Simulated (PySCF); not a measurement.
# C₂H₆Al+: a look at the electrons, part 2 of 4

For C₂H₆Al+, the scripts below analyse its density (charges, bond critical points, surface potential), localise its valence orbitals, see where an electron leaves and enters, compute its lowest excited states and measure its response to a uniform field.

PySCF 2.14.0; Gaussian basis, gas phase.

## Step 4: Localised orbitals (PBE0/6-31g*)

Contents of input.py:

```python
import numpy as np
from pyscf import gto, scf, dft, lo
from pyscf.data.elements import chemcore

def solve(mol, dm0=None, hcore=None):
    mf = (dft.UKS if mol.spin else dft.RKS)(mol, xc='pbe0')
    mf.grids.level = 3
    mf = mf.density_fit(auxbasis='def2-universal-jkfit')
    mf.conv_tol, mf.max_cycle = 1e-8, 80
    if hcore is not None:
        mf.get_hcore = lambda *args: hcore
    mf.kernel(dm0)
    if not mf.converged:
        mf = mf.newton().run(mf.mo_coeff, mf.mo_occ, max_cycle=30)
    assert mf.converged, 'SCF not converged'
    return mf

mol = gto.M(atom='''
C     -1.96107     0.00051     0.00006
Al    -0.00002    -0.00060     0.00002
C      1.96109     0.00049     0.00008
H     -2.36125     0.47786    -0.90943
H     -2.36123    -1.02597     0.04087
H     -2.36124     0.54893     0.86807
H      2.36127    -0.97813     0.31209
H      2.36126     0.75997     0.69101
H      2.36125     0.21908    -1.00369
''', basis='6-31g*', charge=1, spin=0, verbose=4)
mf = solve(mol)
occ_all = mf.mo_coeff[:, mf.mo_occ > 0]
occ = occ_all[:, chemcore(mol):]
pm = lo.PM(mol, occ, pop_method='meta_lowdin')
loc = pm.kernel()
for _ in range(5):
    new, stable = pm.stability_jacobi(return_status=True)
    if stable:
        break
    loc = pm.kernel(new)
fock, s = mf.get_fock(), mf.get_ovlp()
ortho = lo.orth_ao(mol, 'meta_lowdin')
labels = mol.ao_labels(fmt=None)
vir = loc[:, :0]
both = np.hstack([loc, vir])
p = (ortho.T @ s @ both) ** 2
pop = np.array([p[[l[0] == a for l in labels]].sum(0) for a in range(mol.natm)])
spd = np.array([[p[[l[0] == a and l[2][-1] == k for l in labels]].sum(0) for k in 'spd'] for a in range(mol.natm)])
eps = np.einsum('pi,pq,qi->i', both, fock, both)
for i in np.argsort(eps):
    top = np.argsort(-pop[:, i])[:3]
    print('%3d %s %9.4f Eh ' % (i + 1, 'occ' if i < loc.shape[1] else 'vir', eps[i]), '  '.join('%s%d %.3f' % (mol.atom_symbol(a), a + 1, pop[a, i]) for a in top))
np.savez('result.npz', c=both, nocc=loc.shape[1], pop=pop, spd=spd, eps=eps, e=mf.e_tot)
```

Started as:

```bash
OMP_NUM_THREADS=1 python input.py
```

The program printed:

```text
[ENV] PYSCF_TMPDIR <dir>
[ENV] PYSCF_MAX_MEMORY 1650
[INPUT] verbose = 4
[INPUT] num. atoms = 9
[INPUT] num. electrons = 30
[INPUT] charge = 1
[INPUT] spin (= nelec alpha-beta = 2S) = 0
[INPUT] symmetry False subgroup None
[INPUT] Mole.unit = angstrom
[INPUT] Symbol           X                Y                Z      unit          X                Y                Z       unit  Magmom
[INPUT]  1 C     -1.961070000000   0.000510000000   0.000060000000 AA   -3.705885211101   0.000963760324   0.000113383567 Bohr   0.0
[INPUT]  2 Al    -0.000020000000  -0.000600000000   0.000020000000 AA   -0.000037794522  -0.001133835675   0.000037794522 Bohr   0.0
[INPUT]  3 C      1.961090000000   0.000490000000   0.000080000000 AA    3.705923005623   0.000925965801   0.000151178090 Bohr   0.0
[INPUT]  4 H     -2.361250000000   0.477860000000  -0.909430000000 AA   -4.462115811629   0.903024525885  -1.718573629463 Bohr   0.0
[INPUT]  5 H     -2.361230000000  -1.025970000000   0.040870000000 AA   -4.462078017107  -1.938802312020   0.077233106711 Bohr   0.0
[INPUT]  6 H     -2.361240000000   0.548930000000   0.868070000000 AA   -4.462096914368   1.037327361557   1.640414556951 Bohr   0.0
[INPUT]  7 H      2.361270000000  -0.978130000000   0.312090000000 AA    4.462153606152  -1.848397814221   0.589764626216 Bohr   0.0
[INPUT]  8 H      2.361260000000   0.759970000000   0.691010000000 AA    4.462134708890   1.436135162886   1.305819649336 Bohr   0.0
[INPUT]  9 H      2.361250000000   0.219080000000  -1.003690000000 AA    4.462115811629   0.414001199370  -1.896699213965 Bohr   0.0

nuclear repulsion = 87.302945543549
number of shells = 32
number of NR pGTOs = 129
number of NR cGTOs = 58
basis = 6-31g*
ecp = {}

******** <class 'pyscf.df.df_jk.DFRKS'> ********
method = DFRKS
initial guess = minao
damping factor = 0
level_shift factor = 0
DIIS = <class 'pyscf.scf.diis.CDIIS'>
diis_start_cycle = 1
diis_space = 8
diis_damp = 0
SCF conv_tol = 1e-08
SCF conv_tol_grad = None
SCF max_cycles = 80
direct_scf = False
XC library pyscf.dft.libxc version 7.0.0
    S. Lehtola, C. Steigemann, M. J.T. Oliveira, and M. A.L. Marques.,  SoftwareX 7, 1–5 (2018)
XC functionals = pbe0
    C. Adamo and V. Barone.,  J. Chem. Phys. 110, 6158 (1999)
    M. Ernzerhof and G. E. Scuseria.,  J. Chem. Phys. 110, 5029 (1999)
radial grids:
    Treutler-Ahlrichs [JCP 102, 346 (1995); DOI:10.1063/1.469408] (M4) radial grids

becke partition: Becke, JCP 88, 2547 (1988); DOI:10.1063/1.454033
pruning grids: <function nwchem_prune at 0x7c2973263600>
grids dens level: 3
symmetrized grids: False
atomic radii adjust function: <function treutler_atomic_radii_adjust at 0x7c2973263ba0>
small_rho_cutoff = 0
Set gradient conv threshold to 0.0001
Initial guess from minao.
tot grids = 106264
******** <class 'pyscf.df.df.DF'> ********
auxbasis = def2-universal-jkfit
init E= -321.850540684308
  HOMO = -0.344139636959957  LUMO = -0.0956128391683704  gap/eV = 6.76276
cycle= 1 E= -321.69900452439  delta_E= 0.152  |g|= 0.412  |ddm|= 2.34
  HOMO = -0.48375995299106  LUMO = -0.263693526264015  gap/eV = 5.98831
cycle= 2 E= -321.691918324045  delta_E= 0.00709  |g|= 0.448  |ddm|= 0.935
  HOMO = -0.523066331453562  LUMO = -0.249553714830506  gap/eV = 7.44266
cycle= 3 E= -321.751935754056  delta_E= -0.06  |g|= 0.0238  |ddm|= 0.432
  HOMO = -0.514191609755613  LUMO = -0.241547831247354  gap/eV = 7.41902
cycle= 4 E= -321.752079543115  delta_E= -0.000144  |g|= 0.00708  |ddm|= 0.036
  HOMO = -0.51502958329193  LUMO = -0.242555475394954  gap/eV = 7.41440
cycle= 5 E= -321.752096638437  delta_E= -1.71e-05  |g|= 0.000364  |ddm|= 0.0112
  HOMO = -0.515042349581394  LUMO = -0.242593792809255  gap/eV = 7.41370
cycle= 6 E= -321.752096686206  delta_E= -4.78e-08  |g|= 6.34e-05  |ddm|= 0.000664
  HOMO = -0.515054881483064  LUMO = -0.24260234215179  gap/eV = 7.41381
cycle= 7 E= -321.752096687377  delta_E= -1.17e-09  |g|= 4.98e-06  |ddm|= 7.31e-05
  HOMO = -0.515054741064564  LUMO = -0.242602903046967  gap/eV = 7.41379
Extra cycle  E= -321.752096687376  delta_E= 1.59e-12  |g|= 6.07e-06  |ddm|= 1.25e-05
converged SCF energy = -321.752096687376

******** <class 'pyscf.lo.pipek.PipekMezey'> ********
conv_tol = 1e-06
conv_tol_grad = None
max_cycle = 100
max_stepsize = 0.05
max_iters = 20
kf_interval = 5
kf_trust_region = 5
ah_start_tol = 1000000000.0
ah_start_cycle = 1
ah_level_shift = 0
ah_conv_tol = 1e-12
ah_lindep = 1e-14
ah_max_cycle = 40
ah_trust_region = 3
init_guess = atomic
algorithm = ciah
pop_method = meta_lowdin
exponent = 2
Set conv_tol_grad to 0.000316228
Init f(x)= 3.2057565552584  |g|= 0.358916
macro= 1  f(x)= 3.8749479816873  delta_f= 0.669191  |g|= 0.487809  4 KF 21 Hx
macro= 2  f(x)= 3.9573182265837  delta_f= 0.0823702  |g|= 0.443791  2 KF 7 Hx
macro= 3  f(x)= 3.958301173993  delta_f= 0.000982947  |g|= 0.000296117  2 KF 5 Hx
macro= 4  f(x)= 3.9583011739931  delta_f= 8.30447e-14  |g|= 5.65302e-06  1 KF 1 Hx
macro X = 4  f(x)= 3.9583011739931  |g|= 5.65302e-06  8 intor 9 KF 34 Hx
PipekMezey is stable in the Jacobi stability analysis
  2 occ   -0.6791 Eh  C3 0.567  H8 0.412  Al2 0.020
  1 occ   -0.6791 Eh  C1 0.567  H6 0.412  Al2 0.020
  4 occ   -0.6790 Eh  C1 0.567  H4 0.412  Al2 0.020
  6 occ   -0.6789 Eh  C3 0.567  H7 0.412  Al2 0.020
  5 occ   -0.6789 Eh  C3 0.567  H9 0.412  Al2 0.020
  3 occ   -0.6789 Eh  C1 0.567  H5 0.412  Al2 0.020
  7 occ   -0.6287 Eh  C1 0.572  Al2 0.422  C3 0.004
  8 occ   -0.6287 Eh  C3 0.572  Al2 0.422  C1 0.004
```

Run time: 2.7 s. Hardware: 1 thread of Intel Xeon 6975P-C (Granite Rapids), shared host; peak memory 0.36 GiB.

## Step 5: Post-processing

Pipek–Mezey orbitals, occupied:

- σ bond C3–H8 (C3 57 %, H8 41 %; −18.5 eV)
- σ bond C1–H6 (C1 57 %, H6 41 %; −18.5 eV)
- σ bond C1–H4 (C1 57 %, H4 41 %; −18.5 eV)
- σ bond C3–H7 (C3 57 %, H7 41 %; −18.5 eV)
- σ bond C3–H9 (C3 57 %, H9 41 %; −18.5 eV)
- σ bond C1–H5 (C1 57 %, H5 41 %; −18.5 eV)
- σ bond C1–Al2 (C1 57 %, Al2 42 %; −17.1 eV)
- σ bond C3–Al2 (C3 57 %, Al2 42 %; −17.1 eV)

## Step 6: Removing and adding an electron (B3LYP/aug-cc-pvdz)

Contents of input.py:

```python
import numpy as np
from pyscf import gto, scf, dft
from pyscf.scf import atom_ks, atom_hf
from scipy.linalg import block_diag

def solve(mol, dm0=None, hcore=None):
    mf = (dft.UKS if mol.spin else dft.RKS)(mol, xc='b3lyp')
    mf.grids.level = 3
    mf = mf.density_fit(auxbasis='def2-universal-jkfit')
    mf.conv_tol, mf.max_cycle = 1e-8, 80
    if hcore is not None:
        mf.get_hcore = lambda *args: hcore
    mf.kernel(dm0)
    if not mf.converged:
        mf = mf.newton().run(mf.mo_coeff, mf.mo_occ, max_cycle=30)
    assert mf.converged, 'SCF not converged'
    return mf

mol = gto.M(atom='''
C     -1.96107     0.00051     0.00006
Al    -0.00002    -0.00060     0.00002
C      1.96109     0.00049     0.00008
H     -2.36125     0.47786    -0.90943
H     -2.36123    -1.02597     0.04087
H     -2.36124     0.54893     0.86807
H      2.36127    -0.97813     0.31209
H      2.36126     0.75997     0.69101
H      2.36125     0.21908    -1.00369
''', basis='aug-cc-pvdz', charge=1, spin=0, verbose=4)
mf = solve(mol)
out = dict(e0=mf.e_tot, dm0=mf.make_rdm1(), c=mf.mo_coeff, occ=mf.mo_occ, eps=mf.mo_energy)
for name, dq, spin in [('cation', 1, 1), ('anion', -1, 1)]:
    ion = mol.copy().set(charge=mol.charge + dq, spin=spin).build()
    mi = solve(ion)
    if spin and dq > 0 and mol.nao < 130:
        c, _, stable, _ = mi.stability(return_status=True)
        if not stable:
            mi = solve(ion, mi.make_rdm1(c, mi.mo_occ))
    print(name, 'vertical energy change / eV', (mi.e_tot - mf.e_tot) * 27.211386)
    out.update({'e_' + name: mi.e_tot, 'dm_' + name: mi.make_rdm1(), 's2_' + name: mi.spin_square()[0], 'eps_' + name: mi.mo_energy, 'occ_' + name: mi.mo_occ})
# spherically averaged free atoms, for the promolecule
atm = atom_ks.get_atm_nrks(mol, xc='b3lyp')
pro = block_diag(*[(atm[a[0]][2] * atm[a[0]][3]) @ atm[a[0]][2].T for a in mol._atom])
np.savez('result.npz', pro=pro, **out)
```

Started as:

```bash
OMP_NUM_THREADS=1 python input.py
```

The program printed:

```text
[ENV] PYSCF_TMPDIR <dir>
[ENV] PYSCF_MAX_MEMORY 1650
[INPUT] verbose = 4
[INPUT] num. atoms = 9
[INPUT] num. electrons = 30
[INPUT] charge = 1
[INPUT] spin (= nelec alpha-beta = 2S) = 0
[INPUT] symmetry False subgroup None
[INPUT] Mole.unit = angstrom
[INPUT] Symbol           X                Y                Z      unit          X                Y                Z       unit  Magmom
[INPUT]  1 C     -1.961070000000   0.000510000000   0.000060000000 AA   -3.705885211101   0.000963760324   0.000113383567 Bohr   0.0
[INPUT]  2 Al    -0.000020000000  -0.000600000000   0.000020000000 AA   -0.000037794522  -0.001133835675   0.000037794522 Bohr   0.0
[INPUT]  3 C      1.961090000000   0.000490000000   0.000080000000 AA    3.705923005623   0.000925965801   0.000151178090 Bohr   0.0
[INPUT]  4 H     -2.361250000000   0.477860000000  -0.909430000000 AA   -4.462115811629   0.903024525885  -1.718573629463 Bohr   0.0
[INPUT]  5 H     -2.361230000000  -1.025970000000   0.040870000000 AA   -4.462078017107  -1.938802312020   0.077233106711 Bohr   0.0
[INPUT]  6 H     -2.361240000000   0.548930000000   0.868070000000 AA   -4.462096914368   1.037327361557   1.640414556951 Bohr   0.0
[INPUT]  7 H      2.361270000000  -0.978130000000   0.312090000000 AA    4.462153606152  -1.848397814221   0.589764626216 Bohr   0.0
[INPUT]  8 H      2.361260000000   0.759970000000   0.691010000000 AA    4.462134708890   1.436135162886   1.305819649336 Bohr   0.0
[INPUT]  9 H      2.361250000000   0.219080000000  -1.003690000000 AA    4.462115811629   0.414001199370  -1.896699213965 Bohr   0.0

nuclear repulsion = 87.302945543549
number of shells = 54
number of NR pGTOs = 186
number of NR cGTOs = 127
basis = aug-cc-pvdz
ecp = {}

******** <class 'pyscf.df.df_jk.DFRKS'> ********
method = DFRKS
initial guess = minao
damping factor = 0
level_shift factor = 0
DIIS = <class 'pyscf.scf.diis.CDIIS'>
diis_start_cycle = 1
diis_space = 8
diis_damp = 0
SCF conv_tol = 1e-08
SCF conv_tol_grad = None
SCF max_cycles = 80
direct_scf = False
XC library pyscf.dft.libxc version 7.0.0
    S. Lehtola, C. Steigemann, M. J.T. Oliveira, and M. A.L. Marques.,  SoftwareX 7, 1–5 (2018)
XC functionals = b3lyp
    P. J. Stephens, F. J. Devlin, C. F. Chabalowski, and M. J. Frisch.,  J. Phys. Chem. 98, 11623 (1994)
radial grids:
    Treutler-Ahlrichs [JCP 102, 346 (1995); DOI:10.1063/1.469408] (M4) radial grids

becke partition: Becke, JCP 88, 2547 (1988); DOI:10.1063/1.454033
pruning grids: <function nwchem_prune at 0x7e4681d3b600>
grids dens level: 3
symmetrized grids: False
atomic radii adjust function: <function treutler_atomic_radii_adjust at 0x7e4681d3bba0>
small_rho_cutoff = 0
Set gradient conv threshold to 0.0001
[... 1 set-up line as earlier in the session ...]
tot grids = 106264
******** <class 'pyscf.df.df.DF'> ********
auxbasis = def2-universal-jkfit
init E= -322.130395829652
[... the frontier-level lines of each cycle are left out ...]
cycle= 1 E= -321.94853333278  delta_E= 0.182  |g|= 0.472  |ddm|= 3.67
cycle= 2 E= -321.913209376004  delta_E= 0.0353  |g|= 0.584  |ddm|= 1.32
cycle= 3 E= -322.017116558305  delta_E= -0.104  |g|= 0.0243  |ddm|= 0.644
cycle= 4 E= -322.017264657102  delta_E= -0.000148  |g|= 0.00884  |ddm|= 0.0723
cycle= 5 E= -322.017291569483  delta_E= -2.69e-05  |g|= 0.000767  |ddm|= 0.0151
cycle= 6 E= -322.017291760592  delta_E= -1.91e-07  |g|= 0.000121  |ddm|= 0.00154
cycle= 7 E= -322.017291764692  delta_E= -4.1e-09  |g|= 7.87e-06  |ddm|= 0.000157
Extra cycle  E= -322.017291764682  delta_E= 9.72e-12  |g|= 1.04e-05  |ddm|= 2.45e-05
converged SCF energy = -322.017291764682

******** <class 'pyscf.df.df_jk.DFUKS'> ********
method = DFUKS
initial guess = minao
damping factor = 0
level_shift factor = 0
DIIS = <class 'pyscf.scf.diis.CDIIS'>
diis_start_cycle = 1
diis_space = 8
diis_damp = 0
SCF conv_tol = 1e-08
SCF conv_tol_grad = None
SCF max_cycles = 80
direct_scf = False
number electrons alpha = 15  beta = 14
XC library pyscf.dft.libxc version 7.0.0
    S. Lehtola, C. Steigemann, M. J.T. Oliveira, and M. A.L. Marques.,  SoftwareX 7, 1–5 (2018)
XC functionals = b3lyp
    P. J. Stephens, F. J. Devlin, C. F. Chabalowski, and M. J. Frisch.,  J. Phys. Chem. 98, 11623 (1994)
radial grids:
    Treutler-Ahlrichs [JCP 102, 346 (1995); DOI:10.1063/1.469408] (M4) radial grids

becke partition: Becke, JCP 88, 2547 (1988); DOI:10.1063/1.454033
pruning grids: <function nwchem_prune at 0x7e4681d3b600>
grids dens level: 3
symmetrized grids: False
atomic radii adjust function: <function treutler_atomic_radii_adjust at 0x7e4681d3bba0>
small_rho_cutoff = 0
Set gradient conv threshold to 0.0001
tot grids = 106264
******** <class 'pyscf.df.df.DF'> ********
auxbasis = def2-universal-jkfit
init E= -322.130395829652


cycle= 1 E= -321.366055533945  delta_E= 0.764  |g|= 0.238  |ddm|= 2.57
cycle= 2 E= -321.386156742099  delta_E= -0.0201  |g|= 0.208  |ddm|= 1.03
cycle= 3 E= -321.418392728395  delta_E= -0.0322  |g|= 0.0327  |ddm|= 0.394
cycle= 4 E= -321.418936122749  delta_E= -0.000543  |g|= 0.0149  |ddm|= 0.0508
cycle= 5 E= -321.419068410546  delta_E= -0.000132  |g|= 0.00189  |ddm|= 0.0191
cycle= 6 E= -321.419074880457  delta_E= -6.47e-06  |g|= 0.000573  |ddm|= 0.00755
cycle= 7 E= -321.419075464222  delta_E= -5.84e-07  |g|= 0.00029  |ddm|= 0.00273
cycle= 8 E= -321.419075494029  delta_E= -2.98e-08  |g|= 0.000229  |ddm|= 0.000662
cycle= 9 E= -321.419075532512  delta_E= -3.85e-08  |g|= 1.35e-05  |ddm|= 0.000327
...
cycle= 7 E= -322.194445601378  delta_E= -1.33e-06  |g|= 0.000264  |ddm|= 0.00517
cycle= 8 E= -322.194446943891  delta_E= -1.34e-06  |g|= 0.000412  |ddm|= 0.00617
cycle= 9 E= -322.194446828069  delta_E= 1.16e-07  |g|= 0.000417  |ddm|= 0.000487
cycle= 10 E= -322.194446454629  delta_E= 3.73e-07  |g|= 0.000412  |ddm|= 0.00164
cycle= 11 E= -322.194437803162  delta_E= 8.65e-06  |g|= 0.000363  |ddm|= 0.0428
cycle= 12 E= -322.194434859749  delta_E= 2.94e-06  |g|= 0.000301  |ddm|= 0.0178
cycle= 13 E= -322.194430921177  delta_E= 3.94e-06  |g|= 0.00026  |ddm|= 0.0285
cycle= 14 E= -322.19442634097  delta_E= 4.58e-06  |g|= 0.000213  |ddm|= 0.0477
cycle= 15 E= -322.19442397938  delta_E= 2.36e-06  |g|= 0.000193  |ddm|= 0.0481
cycle= 16 E= -322.194423512899  delta_E= 4.66e-07  |g|= 0.000262  |ddm|= 0.0194
cycle= 17 E= -322.194423384485  delta_E= 1.28e-07  |g|= 0.000182  |ddm|= 0.0158
cycle= 18 E= -322.194423388514  delta_E= -4.03e-09  |g|= 5.92e-05  |ddm|= 0.00971
Extra cycle  E= -322.194423394225  delta_E= -5.71e-09  |g|= 6.41e-05  |ddm|= 0.000434
converged SCF energy = -322.194423394225  <S^2> = 0.75218056  2S+1 = 2.0021794
anion vertical energy change / eV -4.819997144300437
Spherically averaged atomic KS for {'C', 'H', 'Al'}

******** <class 'pyscf.scf.atom_ks.AtomSphAverageRKS'> ********
method = AtomSphAverageRKS
initial guess = vsap
damping factor = 0
level_shift factor = 0
diis_start_cycle = 1
diis_space = 12
SCF conv_tol = 1e-09
SCF conv_tol_grad = None
SCF max_cycles = 50
direct_scf = True
direct_scf_tol = 1e-13
XC library pyscf.dft.libxc version 7.0.0
    S. Lehtola, C. Steigemann, M. J.T. Oliveira, and M. A.L. Marques.,  SoftwareX 7, 1–5 (2018)
XC functionals = b3lyp
    P. J. Stephens, F. J. Devlin, C. F. Chabalowski, and M. J. Frisch.,  J. Phys. Chem. 98, 11623 (1994)
radial grids:
    Treutler-Ahlrichs [JCP 102, 346 (1995); DOI:10.1063/1.469408] (M4) radial grids

becke partition: Becke, JCP 88, 2547 (1988); DOI:10.1063/1.454033
pruning grids: <function nwchem_prune at 0x7e4681d3b600>
grids dens level: 3
symmetrized grids: False
atomic radii adjust function: <function treutler_atomic_radii_adjust at 0x7e4681d3bba0>
User specified grid scheme (100, 434)
small_rho_cutoff = 0
Set gradient conv threshold to 3.16228e-05
tot grids = 24752
init E= 49.6407442550666
cycle= 1 E= 49.5938340280076  delta_E= -0.0469  |g|=    0  |ddm|= 0.684
cycle= 2 E= 49.5808782034472  delta_E= -0.013  |g|=    0  |ddm|= 0.52
cycle= 3 E= 49.5568345063742  delta_E= -0.024  |g|=    0  |ddm|= 0.256
cycle= 4 E= 49.5566196306294  delta_E= -0.000215  |g|=    0  |ddm|= 0.0583
cycle= 5 E= 49.5563415220024  delta_E= -0.000278  |g|=    0  |ddm|= 0.0291
cycle= 6 E= 49.556338120011  delta_E= -3.4e-06  |g|=    0  |ddm|= 0.00724
cycle= 7 E= 49.5563338485738  delta_E= -4.27e-06  |g|=    0  |ddm|= 0.00362
cycle= 8 E= 49.5563337953552  delta_E= -5.32e-08  |g|=    0  |ddm|= 0.000905
cycle= 9 E= 49.5563337288045  delta_E= -6.66e-08  |g|=    0  |ddm|= 0.000452
cycle= 10 E= 49.5563337279726  delta_E= -8.32e-10  |g|=    0  |ddm|= 0.000113
Extra cycle  E= 49.5563337275047  delta_E= -4.68e-10  |g|=    0  |ddm|= 8.48e-05
Atomic HF for atom  C  converged. SCF energy = 49.5563337275047

******** <class 'pyscf.scf.atom_ks.AtomSphAverageRKS'> ********
method = AtomSphAverageRKS
initial guess = vsap
damping factor = 0
level_shift factor = 0
diis_start_cycle = 1
diis_space = 12
SCF conv_tol = 1e-09
SCF conv_tol_grad = None
SCF max_cycles = 50
direct_scf = True
direct_scf_tol = 1e-13
XC library pyscf.dft.libxc version 7.0.0
    S. Lehtola, C. Steigemann, M. J.T. Oliveira, and M. A.L. Marques.,  SoftwareX 7, 1–5 (2018)
XC functionals = b3lyp
    P. J. Stephens, F. J. Devlin, C. F. Chabalowski, and M. J. Frisch.,  J. Phys. Chem. 98, 11623 (1994)
radial grids:
    Treutler-Ahlrichs [JCP 102, 346 (1995); DOI:10.1063/1.469408] (M4) radial grids

becke partition: Becke, JCP 88, 2547 (1988); DOI:10.1063/1.454033
pruning grids: <function nwchem_prune at 0x7e4681d3b600>
grids dens level: 3
symmetrized grids: False
atomic radii adjust function: <function treutler_atomic_radii_adjust at 0x7e4681d3bba0>
User specified grid scheme (100, 434)
small_rho_cutoff = 0
Set gradient conv threshold to 3.16228e-05
tot grids = 24008
init E= -155.052082205937
cycle= 1 E= -155.053642300038  delta_E= -0.00156  |g|=    0  |ddm|= 0.0908
cycle= 2 E= -155.053660540555  delta_E= -1.82e-05  |g|=    0  |ddm|= 0.00914
cycle= 3 E= -155.053660785693  delta_E= -2.45e-07  |g|=    0  |ddm|= 0.00127
cycle= 4 E= -155.053660793014  delta_E= -7.32e-09  |g|=    0  |ddm|= 0.000331
cycle= 5 E= -155.053660793831  delta_E= -8.17e-10  |g|=    0  |ddm|= 0.000135
Extra cycle  E= -155.053660793963  delta_E= -1.32e-10  |g|=    0  |ddm|= 5.5e-05
Atomic HF for atom  Al  converged. SCF energy = -155.053660793963

******** <class 'pyscf.scf.atom_ks.AtomSphAverageRKS'> ********
method = AtomSphAverageRKS
initial guess = vsap
damping factor = 0
level_shift factor = 0
diis_start_cycle = 1
diis_space = 12
SCF conv_tol = 1e-09
SCF conv_tol_grad = None
SCF max_cycles = 50
direct_scf = True
direct_scf_tol = 1e-13
XC library pyscf.dft.libxc version 7.0.0
    S. Lehtola, C. Steigemann, M. J.T. Oliveira, and M. A.L. Marques.,  SoftwareX 7, 1–5 (2018)
XC functionals = b3lyp
    P. J. Stephens, F. J. Devlin, C. F. Chabalowski, and M. J. Frisch.,  J. Phys. Chem. 98, 11623 (1994)
radial grids:
    Treutler-Ahlrichs [JCP 102, 346 (1995); DOI:10.1063/1.469408] (M4) radial grids

becke partition: Becke, JCP 88, 2547 (1988); DOI:10.1063/1.454033
pruning grids: <function nwchem_prune at 0x7e4681d3b600>
grids dens level: 3
symmetrized grids: False
atomic radii adjust function: <function treutler_atomic_radii_adjust at 0x7e4681d3bba0>
User specified grid scheme (100, 434)
small_rho_cutoff = 0
Set gradient conv threshold to 3.16228e-05
tot grids = 26240
init E= 86.8765826132963
cycle= 1 E= 86.8562534434631  delta_E= -0.0203  |g|=    0  |ddm|= 0.316
cycle= 2 E= 86.8556989048923  delta_E= -0.000555  |g|=    0  |ddm|= 0.0506
cycle= 3 E= 86.8556850834751  delta_E= -1.38e-05  |g|=    0  |ddm|= 0.00795
cycle= 4 E= 86.855684742765  delta_E= -3.41e-07  |g|=    0  |ddm|= 0.00124
cycle= 5 E= 86.8556847343584  delta_E= -8.41e-09  |g|=    0  |ddm|= 0.000196
cycle= 6 E= 86.855684734151  delta_E= -2.07e-10  |g|=    0  |ddm|= 3.07e-05
Extra cycle  E= 86.8556847341459  delta_E= -5.13e-12  |g|=    0  |ddm|= 4.83e-06
Atomic HF for atom  H  converged. SCF energy = 86.8556847341459
```

Run time: 1.9 min. Hardware: 1 thread of Intel Xeon 6975P-C (Granite Rapids), shared host; peak memory 0.62 GiB.

## Step 7: What the saved matrices give

Fukui function at fixed geometry.

f⁻ (Hirshfeld-condensed), largest first: Al2 (0.24), C1 and C3 (0.17 each) and H4, H5, H6, H7, H8 and H9 (0.07 each); the vertical ionisation energy is 16.28 eV. Orbital relaxation makes it negative in places (0.15 e in all).

| atom | f⁻ | charge |
| --- | --- | --- |
| C1 | +0.17 | −0.20 |
| Al2 | +0.24 | +0.94 |
| C3 | +0.17 | −0.20 |
| H4 | +0.07 | +0.08 |
| H5 | +0.07 | +0.08 |
| H6 | +0.07 | +0.08 |
| H7 | +0.07 | +0.08 |
| H8 | +0.07 | +0.08 |
| H9 | +0.07 | +0.08 |

(Continued in part 3 of 4.)
